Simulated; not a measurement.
In PBE (plane waves, PAW), PtS$_{2}$ in the CdI2 type structure (P-3m1) relaxes to a = 3.577 Å, c = 6.466 Å. Pt has 6 nearest neighbours from 2.40 Å (octahedral); S has 3 nearest neighbours from 2.40 Å (trigonal pyramidal). Against the elements it lies at -0.38 eV/atom, with no fitted shifts.

It is gapped at this level: 1.46 eV (indirect).

Measured, for comparison: gap (eV) 0.70 [bulk, cited; temperature not stated; as given in Two-dimensional noble-metal chalcogenides and phosphochalcogenides, Angew. Chem. Int. Ed. (2020), anie201914886, PMC7463173] against 1.46 (no spin–orbit coupling); a (Å) 3.542 [temperature not stated; as given in Torbjörn Björkman, The Journal of Chemical Physics (2014), arXiv:1406.2436] against 3.577; c (Å) 5.036 [temperature not stated; as given in Torbjörn Björkman, The Journal of Chemical Physics (2014), arXiv:1406.2436] against 6.466 (so far off that another phase or state, or a fault of the measured value, is possible). The calculation is for a static lattice.

Symmetry was held in the PBE relaxation. No spin polarisation was allowed. The volume lies over 15 % above that of the usual cell of this phase: another minimum, or an error of the functional. A crystal of weakly bound layers computed without a dispersion correction: the cell and the soft elastic constants depend strongly on that. The references are the lowest solids computed at this level, not always the standard phases. Spin–orbit coupling is left out wherever it is not named.

Potentials: the earlier of the program's two PAW sets.
